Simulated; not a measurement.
Chalcopyrite AgAlS2 was calculated with HSE06 (PAW).

Numerical settings: plane-wave cutoff 460 eV, 6×6×6 k mesh, Fermi–Dirac smearing 0.01 eV, no spin polarisation, scalar-relativistic PAW data made under PBE.

Cell (relaxed at this level):

Space group I-42d (No. 122); a = 5.739 Å, b = 5.739 Å, c = 10.392 Å, α = 90.00°, β = 90.00°, γ = 90.00°

| atom | site | symmetry | x | y | z |
|---|---|---|---|---|---|
| Al | 4b | -4.. | 0.0000 | 0.0000 | 0.5000 |
| Ag | 4a | -4.. | 0.0000 | 0.0000 | 0.0000 |
| S | 8d | .2. | 0.2965 | 0.2500 | 0.1250 |
(The calculation used a cell of 8 atoms; values per cell refer to that cell.)

Q: Give the computed band gap and smallest direct gap on the k points sampled.

A: 
- band gap: 3.14 eV
- smallest direct gap on the k points sampled: 3.16 eV

Measured, for comparison: band gap 3.6 eV (temperature not stated, no zero-point or thermal correction, direct or pseudo-direct at Γ; as tabulated in Ghosh et al. (2024), arXiv:2401.16805).

Spin–orbit coupling is not included.

Computed values are for the static lattice.

The program is a first-principles code.
